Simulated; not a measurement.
**SiN+ (triplet): one geometry, many settings at distance Si1–N2 = 2.851 Å**

Aim: run SiN+ (triplet) at one geometry under a spread of methods and options, and see what each costs and gives.

The runs use an electronic-structure code, Gaussian basis; the settings change from run to run.

19 further runs of the same task are left out: 4 for a known fault of the program, 13 that didn't finish, 2 set aside as unsound or not needed. Runs told in other sessions of the task aren't counted.

## 1. The geometry

The geometry derives from a PBE0/def2-TZVP stationary point (not a proven minimum). One bond is set to the value named and the two fragments are kept rigid.

2 atoms, charge 1, spin multiplicity 3.

Atoms are counted from 1 here; the program's logs count them from 0.

No contacts short enough for the rule that draws bonds.

## 2. BCCD on UHF/6-31G

Input file in.yaml:

```yaml
crystal:
  periodic: [false, false, false]
  atoms:
    - {symbol: Si, position_ang: [0.000000, 0.000000, 0.000000]}
    - {symbol: N, position_ang: [0.000000, 0.000000, 2.851000]}
basis:
  gaussian: {orbitals: 6-31G}
total_charge: 1
magnetization: {spin_polarized: true, initial_magnetization: 2}
correlation: {method: bccd, electrons: outside_noble_gas}
output: {forces: true}
```

Run with:

```sh
dft run in.yaml --threads 1 --pin off --events-out ev --progress --plain --max-ram 2393MiB
```

Log, cut to the lines that bear on the results:

```text
Functional definition: HF
  name "HF"
  cite "Fock, Z. Phys. 61, 126 (1930) doi:10.1007/BF01340294"
  parent pbe
[...]
272 factors; integrals over basis functions are off by at most 2.0e-4 eV
[...]
mean field -9331.74438272 eV, -342.9352807814 hartree, gradient 5.7e-6 eV, S^2 3.002143; 17 other end points of the search recorded, 0 dependent functions left out
determinant -9331.74438272 eV, -342.9352807814 hartree, with singles and doubles -9333.56477240 eV, -343.0021788684 hartree
determinant -9331.59214221 eV, -342.9296860457 hartree, with singles and doubles -9333.50969552 eV, -343.0001548301 hartree
determinant -9329.77778132 eV, -342.8630095131 hartree, with singles and doubles -9332.49049563 eV, -342.9626999251 hartree
determinant -9329.77418298 eV, -342.8628772764 hartree, with singles and doubles -9332.98662104 eV, -342.9809321978 hartree
determinant -9329.75883272 eV, -342.8623131647 hartree, with singles and doubles -9332.26191241 eV, -342.9542996468 hartree
determinant -9329.74306605 eV, -342.8617337502 hartree, with singles and doubles -9332.32011497 eV, -342.9564385513 hartree
determinant -9329.20526830 eV, -342.8419700477 hartree, with singles and doubles -9330.82174011 eV, -342.9013742908 hartree
determinant -9328.34070647 eV, -342.8101979865 hartree, with singles and doubles -9330.87686250 eV, -342.9034000015 hartree
determinant -9328.27395261 eV, -342.8077448271 hartree, with singles and doubles -9330.84477461 eV, -342.9022207931 hartree
determinant -9331.74438272 eV, -342.9352807814 hartree, with singles and doubles -9333.56536755 eV, -343.0022007397 hartree
determinant -9331.59214221 eV, -342.9296860457 hartree, with singles and doubles -9333.56066797 eV, -343.0020280333 hartree
6 core orbitals not correlated: weight in the atoms' cores, before any rotation towards them, 1.000 or more for the frozen orbitals, at most 0.000 for the correlated occupied ones
reference -9331.74438272 eV, -342.9352807814 hartree; 5, 3 occupied and 11, 13 virtual orbitals, 272 factors
second order -1.26356063 eV of doubles, -0.00000000 eV of singles
cycle   1  -1.81947551 eV  change    1.5e-3 eV  update   2.4e-3
[...]
cycle  23  -1.81850132 eV  change   -6.5e-9 eV  update   5.9e-8
[...]
Total energy: -9333.56288404 eV, -343.0021094723 hartree
Atom 0 at     0.000000     0.000000     0.000000 Å, force     0.000000     0.000000     0.129246 eV/Å
Atom 1 at     0.000000     0.000000     2.851000 Å, force     0.000000    -0.000000    -0.129246 eV/Å
Dipole moment:     0.000000    -0.000000    -0.733414 e Å
```

It took 1.9 s on 1 thread of Arm Neoverse V1, shared host.

From the report: ⟨S²⟩ of the determinant 3.002 (pure triplet: 2.00); correlation -1.8185 eV; largest double amplitude 0.08. The determinant of BCCD (⟨S²⟩ 3.00) is far from a pure spin state, so its energy mixes those of several spin states; that is harmless only where they are near-degenerate.

## 3. CISDT/6-31G

Input file in.yaml:

```yaml
crystal:
  periodic: [false, false, false]
  atoms:
    - {symbol: Si, position_ang: [0.000000, 0.000000, 0.000000]}
    - {symbol: N, position_ang: [0.000000, 0.000000, 2.851000]}
basis:
  gaussian: {orbitals: 6-31G}
total_charge: 1
magnetization: {spin_polarized: false, initial_magnetization: 2}
correlation: {active_space: {ras: {orbitals: [3, 2, 11], electrons: 8, max_holes: 3, max_particles: 3}, fixed_orbitals: true}}
accuracy: high
output: {forces: true}
```

The command is unchanged.

Log, cut to the lines that bear on the results:

```text
Functional definition: HF
  name "HF"
  cite "Fock, Z. Phys. 61, 126 (1930) doi:10.1007/BF01340294"
  parent pbe
[...]
450 factors; integrals over basis functions are off by at most 3.9e-9 eV
[...]
mean field -9328.82519373 eV, -342.8280025646 hartree, gradient 4.5e-8 eV, S^2 2.000000; 17 other end points of the search recorded, 0 dependent functions left out
reference -9328.82519373 eV, -342.8280025646 hartree; 11, 9 occupied and 11, 13 virtual orbitals, 450 factors
state -9333.32516408 eV, -342.9933734250 hartree
[...]
Total energy: -9333.32516408 eV, -342.9933734250 hartree
Atom 0 at     0.000000     0.000000     0.000000 Å, force     0.000000    -0.000000     0.634779 eV/Å
Atom 1 at     0.000000     0.000000     2.851000 Å, force    -0.000000     0.000000    -0.634779 eV/Å
Dipole moment:    -0.000000     0.000000    -0.844946 e Å
```

Wall time 2.3 s (1 thread of Arm Neoverse V1, shared host).

From the report: 28,360 determinants.

## 4. NEVPT2(2,9)/6-31G

Input file in.yaml:

```yaml
crystal:
  periodic: [false, false, false]
  atoms:
    - {symbol: Si, position_ang: [0.000000, 0.000000, 0.000000]}
    - {symbol: N, position_ang: [0.000000, 0.000000, 2.851000]}
basis:
  gaussian: {orbitals: 6-31G}
total_charge: 1
magnetization: {spin_polarized: false, initial_magnetization: 2}
correlation: {method: sc_nevpt2, electrons: valence, active_space: {window: {electrons: 2, orbitals: 9}}}
```

Launched as before.

Log, cut to the lines that bear on the results:

```text
Functional definition: HF
  name "HF"
  cite "Fock, Z. Phys. 61, 126 (1930) doi:10.1007/BF01340294"
  parent pbe
[...]
272 factors; integrals over basis functions are off by at most 2.0e-4 eV
[...]
mean field -9328.82517187 eV, -342.8280017614 hartree, gradient 2.9e-6 eV, S^2 2.000000; 17 other end points of the search recorded, 0 dependent functions left out
reference -9328.82517187 eV, -342.8280017614 hartree; 11, 9 occupied and 11, 13 virtual orbitals, 272 factors
state -9328.92716331 eV, -342.8317498778 hartree
state -9328.92716331 eV, -342.8317498778 hartree; corrected -9331.39594138 eV, -342.9224757983 hartree
state -9328.37942904 eV, -342.8116210145 hartree
state -9328.37942904 eV, -342.8116210145 hartree; corrected -9330.01403035 eV, -342.8716915046 hartree
state -9328.92716331 eV, -342.8317498778 hartree; corrected -9331.39594138 eV, -342.9224757983 hartree
WARN: 5 active orbitals are nearly empty or full. The corrections depend on them more than the energy does, and are more stable in an active space without them
Total energy: -9331.39594138 eV, -342.9224757983 hartree
```

It took 3.2 s on 1 thread of Arm Neoverse V1, shared host.

From the report: 24 determinants; active occupations 1.00, 1.00, 0.00, 0.00, 0.00, 0.00, 0.00, 0.00, 0.00. The report marks this result as in doubt.

## 5. NEVPT2(2,9)/6-31G

Edit in.yaml of step 4 so:

```diff
@@ -9,2 +9,3 @@
 magnetization: {spin_polarized: false, initial_magnetization: 2}
-correlation: {method: sc_nevpt2, electrons: valence, active_space: {window: {electrons: 2, orbitals: 9}}}
+correlation: {method: sc_nevpt2, electrons: outside_noble_gas, active_space: {window: {electrons: 2, orbitals: 9}, states: [{multiplicity: 3, weights: [1, 1, 1]}]}}
+accuracy: high
```

Same command.

Log, cut to the lines that bear on the results:

```text
Functional definition: HF
  name "HF"
  cite "Fock, Z. Phys. 61, 126 (1930) doi:10.1007/BF01340294"
  parent pbe
[...]
450 factors; integrals over basis functions are off by at most 3.9e-9 eV
[...]
mean field -9328.82519373 eV, -342.8280025646 hartree, gradient 4.5e-8 eV, S^2 2.000000; 17 other end points of the search recorded, 0 dependent functions left out
reference -9328.82519373 eV, -342.8280025646 hartree; 11, 9 occupied and 11, 13 virtual orbitals, 450 factors
state -9328.37932712 eV, -342.8116172691 hartree
state -9328.26266344 eV, -342.8073299579 hartree
state -9328.26266344 eV, -342.8073299579 hartree
state -9328.37932712 eV, -342.8116172691 hartree; corrected -9330.01109846 eV, -342.8715837596 hartree
state -9328.26266344 eV, -342.8073299579 hartree; corrected -9329.85937800 eV, -342.8660081358 hartree
state -9328.26266344 eV, -342.8073299579 hartree; corrected -9329.85937800 eV, -342.8660081358 hartree
state -9328.10571051 eV, -342.8015620443 hartree
state -9326.82379935 eV, -342.7544526780 hartree
state -9326.82379935 eV, -342.7544526780 hartree
state -9328.10571051 eV, -342.8015620443 hartree; corrected -9330.90078883 eV, -342.9042792780 hartree
state -9326.82379935 eV, -342.7544526780 hartree; corrected -9328.72916468 eV, -342.8244735623 hartree
state -9326.82379935 eV, -342.7544526780 hartree; corrected -9328.72916468 eV, -342.8244735623 hartree
state -9328.37932712 eV, -342.8116172691 hartree; corrected -9330.01109846 eV, -342.8715837596 hartree
state -9328.26266344 eV, -342.8073299579 hartree; corrected -9329.85937800 eV, -342.8660081358 hartree
state -9328.26266344 eV, -342.8073299579 hartree; corrected -9329.85937800 eV, -342.8660081358 hartree
the orbitals are reached from a further start. From the first start the search ends at -9327.25110307 eV, -342.7701558001 hartree
WARN: 5 active orbitals are nearly empty or full. The corrections depend on them more than the energy does, and are more stable in an active space without them
Total energy: -9329.90995149 eV, -342.8678666771 hartree
```

It took 7 s on 1 thread of Arm Neoverse V1, shared host.

From the report: 32 determinants; active occupations (of the averaged states) 0.54, 0.54, 0.46, 0.46, 0.00, 0.00, 0.00, 0.00, 0.00. The report marks this result as in doubt.

## 6. CCSD(T) on ROHF/def2-SVPD

Input file in.yaml:

```yaml
crystal:
  periodic: [false, false, false]
  atoms:
    - {symbol: Si, position_ang: [0.000000, 0.000000, 0.000000]}
    - {symbol: N, position_ang: [0.000000, 0.000000, 2.851000]}
basis:
  gaussian: {orbitals: def2-SVPD}
total_charge: 1
magnetization: {spin_polarized: false, initial_magnetization: 2}
correlation: {method: ccsd_t, electrons: outside_noble_gas}
scf: {lower_state_search: off}
```

Same command.

Log, cut to the lines that bear on the results:

```text
Functional definition: HF
  name "HF"
  cite "Fock, Z. Phys. 61, 126 (1930) doi:10.1007/BF01340294"
  parent pbe
[...]
424 factors; integrals over basis functions are off by at most 5.2e-4 eV
[...]
mean field -9325.61948546 eV, -342.7101949588 hartree, gradient 2.8e-6 eV, S^2 2.000000; 0 other end points of the search recorded, 0 dependent functions left out
6 core orbitals not correlated: weight in the atoms' cores, before any rotation towards them, 1.000 or more for the frozen orbitals, at most 0.000 for the correlated occupied ones
reference -9325.61948546 eV, -342.7101949588 hartree; 5, 3 occupied and 33, 35 virtual orbitals, 424 factors
second order -4.73168784 eV of doubles, -0.14293167 eV of singles
cycle   1  -5.48604719 eV  change    -1.0e0 eV  update   1.3e-1
[...]
cycle  22  -6.73085337 eV  change    2.4e-6 eV  update   2.1e-6
perturbative correction -0.28881713 eV, -0.0106138338 hartree
WARN: these amplitudes may be one of several solutions (largest doubles amplitude 0.25, level shift 1.95 eV)
Total energy: -9332.63915597 eV, -342.9681630917 hartree
Checks for a lower state left out: stability, starts, cluster_reference, orbital_swaps, neighbouring_geometries, increment
```

It took 1.3 s on 1 thread of Arm Neoverse V1, shared host.

From the report: correlation -7.0197 eV; T1 0.151; largest double amplitude 0.25. The report flags that the cluster equations may have other roots.

(Part 1 of 2 ends here.)
